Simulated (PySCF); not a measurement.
# CH2S (methanethial): levels of theory compared

We compute a comparison of 3 runs (M06-L/def2-TZVPP, PBE0/def2-TZVPP, revPBE/def2-TZVPP) of CH2S (methanethial). Input form: a Python script.

Program for the calculation: PySCF 2.14.0.

1 further run of the same task is left out (set aside as unsound or not needed).

**Experimental background.**

Thioformaldehyde, $\mathrm{H_2CS}$: gas-phase measurements on the free molecule

The rotational constants of the ground vibrational state are the best established values. For the main isotopologue, made by pyrolysis of trimethylene sulfide, a combined fit of rotational and infrared data in Watson's S reduction gives $(B+C)/2 = 17175.74627 \pm 0.00015$ MHz, $(B-C)/4 = 261.624045 \pm 0.000017$ MHz and $A-(B+C)/2 = 274437.607 \pm 0.011$ MHz [2]. Uncertainties here and below are one standard deviation where they come from the fits. The separate constants are $A_0 = 291613.34$, $B_0 = 17698.994$ and $C_0 = 16652.498$ MHz [1].

For $\mathrm{H_2C^{34}S}$, $(B+C)/2$ is $16882.91166 \pm 0.00011$ MHz and $A-(B+C)/2$ is $274729.46 \pm 0.19$ MHz [2]. $\mathrm{H_2{}^{13}CS}$ has $B_0 = 16998.786$ and $C_0 = 16031.192$ MHz, and HDCS has $A_0 = 202715.3$, $B_0 = 16110.811$ and $C_0 = 14891.548$ MHz [1].

One shift is decisive when these constants are set beside a calculated geometry. The equilibrium constants are larger than the ground-state ones, by about 1 % in $A$ and about half a percent in $B$ and $C$, which is far more than the experimental uncertainty.

Four fundamentals of the main isotopologue come from the combined fit, which treats their upper states as interacting [2]:
- $\nu_4$ (out-of-plane bend): $990.182588 \pm 0.000019$ cm$^{-1}$
- $\nu_6$ ($\mathrm{CH_2}$ rock): $991.020207 \pm 0.000019$ cm$^{-1}$
- $\nu_3$ (C=S stretch): $1059.205183 \pm 0.000017$ cm$^{-1}$
- $\nu_2$ ($\mathrm{CH_2}$ bend): $1455.495737 \pm 0.000025$ cm$^{-1}$

The $\nu_4$ and $\nu_6$ levels lie only 0.84 cm$^{-1}$ apart, so a calculation can easily reverse their order.

The $\mathrm{CH_2}$ stretches, quoted from earlier infrared work, are at 2971.03 cm$^{-1}$ ($\nu_1$, symmetric) and 3024.62 cm$^{-1}$ ($\nu_5$, antisymmetric) [2]. Harmonic values for these two modes lie higher, by roughly 4 to 5 %.

Hyperfine structure in the rotational spectrum of $\mathrm{H_2C^{33}S}$ gives the $^{33}$S quadrupole coupling constants $\chi_{aa} = -11.889 \pm 0.012$, $\chi_{bb} = 49.967 \pm 0.016$ and $\chi_{cc} = -38.078 \pm 0.016$ MHz [1]. The tensor is traceless, so only two of the three are independent.

Two effective structures agree within their uncertainties. The $r_{I,\epsilon}$ fit to ground-state moments of inertia of several isotopologues gives $r(\mathrm{CS}) = 161.025 \pm 0.030$ pm, $r(\mathrm{CH}) = 109.246 \pm 0.021$ pm and an H–C–S angle of $121.562 \pm 0.012^\circ$ [1]. An earlier substitution structure, quoted in the same paper, has $161.08 \pm 0.09$ pm, $109.25 \pm 0.09$ pm and $121.57 \pm 0.03^\circ$ [1]. Neither is an equilibrium geometry.

The dipole moment, which lies along the $a$ axis, is 1.6491 D, a value that both papers take from earlier work [1][2].

The least secure value is $\nu_4$ of $\mathrm{H_2C^{34}S}$, $990.02140 \pm 0.00011$ cm$^{-1}$, obtained from Coriolis perturbations in the rotational spectrum [2]. The energies of the other three excited states were estimated and held fixed in that analysis [2]. The quoted uncertainty therefore depends on those estimates, and the true one is probably larger.

Sources

[1] "Laboratory spectroscopic study of isotopic thioformaldehyde, H$_{2}$CS, and determination of its equilibrium structure" (2018, arXiv:1812.01554)
[2] "Rotational spectroscopy of the thioformaldehyde isotopologues H$_2$CS and H$_2$C$^{34}$S in four interacting excited vibrational states and an account on the rotational spectrum of thioketene, H$_2$CCS" (2023, arXiv:2309.08992)

This is context; the session makes no direct comparison.

### Step 1. The system as given

The species is CH2S (4 atoms), meant as a singlet with charge 0. SMILES: `C=S`. One bond was lengthened or shortened from a relaxed shape.

Bond lengths: C1–S2 1.599 Å, C1–H3 1.090 Å, C1–H4 1.254 Å. Angles: S2–C1–H3 122.2°, S2–C1–H4 122.2°, H3–C1–H4 115.6°.

### Step 2. A single-point energy at M06-L/def2-TZVPP (run 1)

job.py

```python
from pyscf import gto, dft

system = gto.Mole()
system.atom = [
    ('C', (-0.074478, -0.001708, 0.118814)),
    ('S', (1.330012, 0.488372, 0.706114)),
    ('H', (-0.950438, -0.145458, 0.752084)),
    ('H', (-0.240220, -0.245710, -1.100000)),
]
system.spin = 0
system.verbose = 3
system.basis = 'def2-tzvpp'
system.max_memory = 1860
system.build()

calc0 = dft.RKS(system, xc='m06-l')
calc0.grids.level = 5
calc0.conv_tol = 1e-10
calc0.kernel()
if not calc0.converged:
    calc0 = calc0.newton().run(calc0.mo_coeff, calc0.mo_occ)

etot = calc0.e_tot
print(f'total energy: {etot:.8f} hartree')
```

Launch:

```console
$ OMP_NUM_THREADS=1 python job.py
```

What it wrote:

```text
converged SCF energy = -437.464859045566
total energy: -437.46485905 hartree
```

Wall time 22 s (1 thread of Arm Neoverse V1, shared host); peak memory 0.53 GiB.

### Step 3. A single-point energy at PBE0/def2-TZVPP (run 2)

input.py

```python
from pyscf import gto, dft

mol = gto.M(
    atom='''
C       -0.074478      -0.001708       0.118814
S        1.330012       0.488372       0.706114
H       -0.950438      -0.145458       0.752084
H       -0.240220      -0.245710      -1.100000
''',
    basis='def2-tzvpp',
    verbose=3,
    charge=0,
    max_memory=1860,
)

ks = dft.RKS(mol, xc='pbe0')
ks.conv_tol = 1e-10
ks.grids.level = 5
ks.kernel()
if not ks.converged:
    ks = ks.newton().run(ks.mo_coeff, ks.mo_occ)

e_tot = ks.e_tot
print('Final energy', e_tot)
```

Launch:

```console
$ OMP_NUM_THREADS=1 python input.py
```

What it wrote:

```text
converged SCF energy = -437.285893204904
Final energy -437.28589320490386
```

Wall time 10 s (1 thread of Arm Neoverse V1, shared host); peak memory 0.49 GiB.

### Step 4. The energy at revPBE/def2-TZVPP (run 3)

job.py

```python
from pyscf import gto, dft

mol = gto.M(
    atom='''
C     -0.140743    -0.003228     0.224526
S      2.513358     0.922889     1.334362
H     -1.796068    -0.274876     1.421233
H     -0.453950    -0.464325    -2.078699
''',
    basis='def2-tzvpp',
    charge=0,
    unit='bohr',
    verbose=4,
    max_memory=1860,
    spin=0,
)

calc0 = dft.RKS(mol)
calc0.xc = 'revpbe'
calc0.grids.level = 5
calc0.conv_tol = 1e-10
calc0.kernel()
if not calc0.converged:
    calc0 = calc0.newton().run(calc0.mo_coeff, calc0.mo_occ)

e_tot = calc0.e_tot
print('E = %.10f Eh' % e_tot)
```

Launch:

```console
$ OMP_NUM_THREADS=1 python job.py
```

What it wrote:

```text
PySCF version 2.14.0

[... 74 lines left out ...]
converged SCF energy = -437.399290979235
E = -437.3992909792 Eh
```

It took 9.9 s on 1 thread of Arm Neoverse V1, shared host; peak memory 0.49 GiB.

### Step 5. The series

```tsv
run	level	energy (Eh)	dipole moment (D)	HOMO energy (eV)	LUMO energy (eV)	wall time
1	M06-L/def2-TZVPP	-437.464859	1.56	-5.65	-3.32	22 s
2	PBE0/def2-TZVPP	-437.285893	1.61	-6.70	-2.53	10 s
3	revPBE/def2-TZVPP	-437.399291	1.47	-5.46	-3.45	9.9 s
```

### Step 6. Outcome

| quantity | value |
| --- | --- |
| run 3: total energy | -437.39929 Eh |
| run 3: dipole moment | 1.47 D |
| run 3: HOMO energy | -5.46 eV |
| run 3: LUMO energy | -3.45 eV |
| run 3: HOMO–LUMO gap | 2.00 eV |

In words: The dipole moment (its size) runs from 1.47 D (revPBE/def2-TZVPP) to 1.61 D (PBE0/def2-TZVPP). The HOMO–LUMO gap runs from 2.00 eV (revPBE/def2-TZVPP) to 4.17 eV (PBE0/def2-TZVPP). Totals of different functionals can't be ranked against each other. All runs together took 42 s, the longest 22 s.
